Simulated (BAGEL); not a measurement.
**RI-MP2/def2-TZVP (density fitting with qzvpp-jkfit) run of C2H4 (ethylene)**

Aim: the energy change on altering one bond length of C2H4 (ethylene) at RI-MP2/def2-TZVP (density fitting with qzvpp-jkfit), from 2 runs. 

The calculation is run with BAGEL 1.2.2.

**What is known from experiment.**

Ethylene is a planar molecule of D₂h symmetry, its two CH₂ groups joined by a σ and a π bond, and the spin–spin couplings map this framework. They were measured by ¹³C NMR on gaseous, doubly enriched ¹³C₂H₄ at room temperature and extrapolated to zero density. The one-bond couplings are ¹J(C,C) = 67.92 ± 0.02 Hz and ¹J(C,H) = 156.03 ± 0.02 Hz, and ²J(C,H) is −2.55 Hz [1]. Between protons the coupling is 2.53 Hz within a CH₂ group, 11.81 Hz cis and 19.18 Hz trans across the double bond, each ± 0.02 Hz [1]. The absolute shieldings of the isolated molecule, referenced to external liquid TMS, are 64.367 ± 0.003 ppm for ¹³C and 25.462 ± 0.002 ppm for ¹H [1].

The molecular symmetry divides the vibrations into infrared-active and infrared-inactive sets. Gas-phase fundamentals quoted from earlier work include the active modes ν₇ (CH₂ wag) at 949.3, ν₁₂ (CH₂ scissoring) at 1443.5, ν₁₁ (CH stretch) at 2988.7 and ν₉ (CH stretch) at 3105.5 cm⁻¹, and the inactive ν₈ at 943 and ν₃ (scissoring) at 1342 cm⁻¹ [4]. Anharmonicity is decisive for the CH stretches, whose harmonic wavenumbers lie higher by roughly 150 cm⁻¹.

Condensed surroundings move these bands unevenly. For ethylene held in a type I clathrate hydrate at 6 K, tentative assignments put ν₇ at 949.54, a component of ν₁₂ at 1434.79, ν₁₁ at 2974.33 and ν₉ at 3090.16 cm⁻¹ [4]. The wag is thus almost unmoved, while the CH stretches fall by 14–15 cm⁻¹. Bands tentatively given to ν₈ (937.25), ν₄ (1023.79), ν₆ (1222.66) and ν₃ (1338.13 cm⁻¹) also appear there [4], presumably because the water cage lowers the symmetry. Ethylene formed by adding hydrogen atoms to C₂H₂ ice at 10 K shows ν₇ at 956 and ν₁₂ at 1437 cm⁻¹ in reflection–absorption spectra [3]; the wag is here about 7 cm⁻¹ above its gas value.

Ethylene gas flowing in argon over activated carbon gave bands at 950, 1420, 2970 and 3129 cm⁻¹ [5]. The first agrees with ν₇. The others lie 19–24 cm⁻¹ from the nearest infrared-active gas-phase fundamentals listed here, possibly because they mark maxima of rotational envelopes, and are doubtful as band origins.

The π electrons give rise to the first strong absorption in the vacuum ultraviolet. At 1 mbar, ethylene gas shows a doublet with peaks at 172.8 and 174.1 nm [6], or 7.1–7.2 eV. The peaks stand on a continuum, and added argon shifts them to the red [6]. They fall where the π→3s Rydberg transition is known to begin, overlapping the broad π→π* band, so neither is a vertical π→π* energy.

Although it has no dipole moment, the neutral molecule binds a positron: resonant annihilation in low-pressure gas gives a binding energy of 20 ± 10 meV, the wide error bar reflecting additional uncertainties in the measurement [2].

Sources

[1] "Gas-Phase Studies of NMR Shielding and Indirect Spin–Spin Coupling in 13C-Enriched Ethane and Ethylene" (2024, doi:10.3390/molecules29184460)
[2] "Effect of chlorination on positron binding to hydrocarbons: experiment and theory" (2021, arXiv:2104.05338)
[3] "Formation of complex molecules in translucent clouds: Acetaldehyde, vinyl alcohol, ketene, and ethanol via nonenergetic processing of C2H2 ice" (2020, arXiv:2002.06971)
[4] "Infrared spectroscopy of clathrate hydrates for planetary science: the ethylene case" (2021, arXiv:2104.07107)
[5] "Ethylene Elimination Using Activated Carbons Obtained from Baru (Dipteryx alata vog.) Waste and Impregnated with Copper Oxide" (2024, doi:10.3390/molecules29122717)
[6] "Absorption spectroscopy of xenon and ethylene-noble gas mixtures at high pressure: Towards Bose-Einstein condensation of vacuum ultraviolet photons" (2016, arXiv:1608.00502)

The runs below aren't set against these values.

## Step 1: The system as given

C2H4 has 6 atoms, charge 0, and is taken as a singlet. SMILES: `C=C`. The coordinates come from a GFN2-xTB relaxation.

Bond lengths: C1–C2 1.316 Å, C1–H3 1.078 Å, C1–H4 1.078 Å, C2–H5 1.078 Å, C2–H6 1.078 Å. Angles: C1–C2–H5 122.0°, C1–C2–H6 122.0°, C2–C1–H3 122.0°, C2–C1–H4 122.0°, H5–C2–H6 116.0°, H3–C1–H4 116.0°.

## Step 2: The energy at RI-MP2/def2-TZVP (density fitting with qzvpp-jkfit)

Contents of job.json:

```json
{ "bagel": [

{
  "title": "molecule",
  "basis": "def2-tzvp.json",
  "df_basis": "qzvpp-jkfit",
  "angstrom": true,
  "geometry": [
    { "atom": "C", "xyz": [      -0.086880,      -0.636790,      -0.142220 ] },
    { "atom": "C", "xyz": [       0.086650,       0.636720,       0.142160 ] },
    { "atom": "H", "xyz": [       0.031180,      -1.409010,       0.600400 ] },
    { "atom": "H", "xyz": [      -0.356240,      -0.969850,      -1.131230 ] },
    { "atom": "H", "xyz": [      -0.029250,       1.409080,      -0.600620 ] },
    { "atom": "H", "xyz": [       0.354540,       0.969850,       1.131520 ] }
  ]
},

{ "title": "hf" },

{ "title": "mp2", "ncore": 2 }

]}
```

The basis set def2-TZVP is read from a file made from the Basis Set Exchange's data (not shown).

Launch:

```console
BAGEL_NUM_THREADS=1 BAGEL job.json > job.out
```

Standard output:

```text
* using 1 threads per process

  ===============================================================
  ===============================================================

  *** Geometry ***

  { "atom" : "C", "xyz" : [     -0.164179,     -1.203359,     -0.268757 ] },
  { "atom" : "C", "xyz" : [      0.163745,      1.203226,      0.268643 ] },
  { "atom" : "H", "xyz" : [      0.058922,     -2.662643,      1.134592 ] },
  { "atom" : "H", "xyz" : [     -0.673196,     -1.832751,     -2.137715 ] },
  { "atom" : "H", "xyz" : [     -0.055274,      2.662775,     -1.135007 ] },
  { "atom" : "H", "xyz" : [      0.669984,      1.832751,      2.138263 ] },

  Number of auxiliary basis functions:      222

  Since a DF basis is specified, we compute 2- and 3-index integrals:
    o Being stored without compression. Storage requirement is 0.013 GB

  Number of basis functions:       86
  Number of electrons      :       16

    * METHOD: MOLECULE                             0.05

  *** RHF ***

  === Nuclear Repulsion ===
    33.6658493867

      * DIIS with orbital gradients will be used.

  === RHF iteration (def2-tzvp.json) ===
      0        -77.96266899          0.02313356           0.01
      1        -78.05012353          0.00855050           0.01
      2        -78.06474840          0.00179935           0.01
      3        -78.06543891          0.00011874           0.01
      4        -78.06544322          0.00001535           0.01
      5        -78.06544330          0.00000242           0.01
      6        -78.06544331          0.00000025           0.01
      7        -78.06544331          0.00000006           0.01
      8        -78.06544331          0.00000003           0.01
      9        -78.06544331          0.00000001           0.01
    * SCF iteration converged.

    * Permanent dipole moment:
           (   -0.000186,    -0.000031,     0.000029) a.u.

    * METHOD: HF                                   0.12

  *** RHF ***

  === Nuclear Repulsion ===
    33.6658493867

      * DIIS with orbital gradients will be used.

  === RHF iteration (def2-tzvp.json) ===
      0        -78.06544331          0.00000000           0.01
    * SCF iteration converged.

    * Permanent dipole moment:
           (   -0.000186,    -0.000031,     0.000029) a.u.

  === DF-MP2 calculation ===

    * freezing 2 orbitals
    * 3-index integral transformation done
    * assembly done

      MP2 correlation energy:   -0.3225599094      0.01

      MP2 total energy:        -78.3880032150

    * METHOD: MP2                                  0.03

  ===============================================================
```

Wall time 0.34 s (1 thread of Arm Neoverse V2, shared host).

## Step 3: The distorted shape

Contents of job.json:

```json
{ "bagel" : [

{
  "title" : "molecule",
  "basis" : "def2-tzvp.json",
  "df_basis" : "qzvpp-jkfit",
  "angstrom" : "true",
  "geometry" : [
    { "atom" : "C", "xyz" : [   -0.052106,   -0.868523,    0.080638 ] },
    { "atom" : "C", "xyz" : [    0.121424,    0.404987,    0.365018 ] },
    { "atom" : "H", "xyz" : [    0.065954,   -1.640743,    0.823258 ] },
    { "atom" : "H", "xyz" : [   -0.321466,   -1.201583,   -0.908372 ] },
    { "atom" : "H", "xyz" : [   -0.029250,    1.409080,   -0.600620 ] },
    { "atom" : "H", "xyz" : [    0.389314,    0.738117,    1.354378 ] }
  ]
},
{
  "title" : "hf"
},
{
  "title" : "mp2",
  "ncore" : 2
}

]}
```

The basis set def2-TZVP is read from a file made from the Basis Set Exchange's data (not shown).

Launch:

```console
BAGEL_NUM_THREADS=1 BAGEL job.json > job.out
```

Standard output:

```text
* using 1 threads per process

  ===============================================================
  ===============================================================

  *** Geometry ***

  { "atom" : "C", "xyz" : [     -0.098466,     -1.641271,      0.152384 ] },
  { "atom" : "C", "xyz" : [      0.229458,      0.765315,      0.689784 ] },
  { "atom" : "H", "xyz" : [      0.124635,     -3.100555,      1.555732 ] },
  { "atom" : "H", "xyz" : [     -0.607483,     -2.270663,     -1.716574 ] },
  { "atom" : "H", "xyz" : [     -0.055274,      2.662775,     -1.135007 ] },
  { "atom" : "H", "xyz" : [      0.735697,      1.394839,      2.559403 ] },

  Number of auxiliary basis functions:      222

  Since a DF basis is specified, we compute 2- and 3-index integrals:
    o Being stored without compression. Storage requirement is 0.013 GB

  Number of basis functions:       86
  Number of electrons      :       16

    * METHOD: MOLECULE                             0.05

  *** RHF ***

  === Nuclear Repulsion ===
    32.7384147282

      * DIIS with orbital gradients will be used.

  === RHF iteration (def2-tzvp.json) ===
      0        -77.91538059          0.02297946           0.01
      1        -78.00402579          0.00918461           0.01
      2        -78.02171419          0.00190500           0.01
      3        -78.02261481          0.00017397           0.01
      4        -78.02263028          0.00004663           0.01
      5        -78.02263183          0.00002339           0.01
      6        -78.02263202          0.00000798           0.01
      7        -78.02263207          0.00000195           0.01
      8        -78.02263207          0.00000041           0.01
      9        -78.02263207          0.00000015           0.01
     10        -78.02263207          0.00000004           0.01
     11        -78.02263207          0.00000001           0.01
     12        -78.02263207          0.00000001           0.01
    * SCF iteration converged.

    * Permanent dipole moment:
           (   -0.007226,     0.096940,    -0.061516) a.u.

    * METHOD: HF                                   0.14

  *** RHF ***

  === Nuclear Repulsion ===
    32.7384147282

      * DIIS with orbital gradients will be used.

  === RHF iteration (def2-tzvp.json) ===
      0        -78.02263207          0.00000000           0.01
    * SCF iteration converged.

    * Permanent dipole moment:
           (   -0.007226,     0.096940,    -0.061516) a.u.

  === DF-MP2 calculation ===

    * freezing 2 orbitals
    * 3-index integral transformation done
    * assembly done

      MP2 correlation energy:   -0.3269573247      0.01

      MP2 total energy:        -78.3495893915

    * METHOD: MP2                                  0.03

  ===============================================================
```

It took 0.36 s on 1 thread of Arm Neoverse V2, shared host.

## Step 4: Summary of results

At RI-MP2/def2-TZVP (density fitting with qzvpp-jkfit), 2 core orbitals frozen:

```
                                                         quantity         value
                                        first shape: total energy  -78.38800 Eh
         first shape: correlation energy (2 core orbitals frozen)    -322.6 mEh
                                    distorted shape: total energy  -78.34959 Eh
     distorted shape: correlation energy (2 core orbitals frozen)    -327.0 mEh
energy change with the C2–H5 bond stretched from 1.078 to 1.401 Å      1.045 eV
```

**Reading.** With the C2–H5 bond stretched from 1.078 to 1.401 Å the energy rises by 1.05 eV (24 kcal/mol). The first shape isn't relaxed at this level, so the change isn't measured from a minimum.
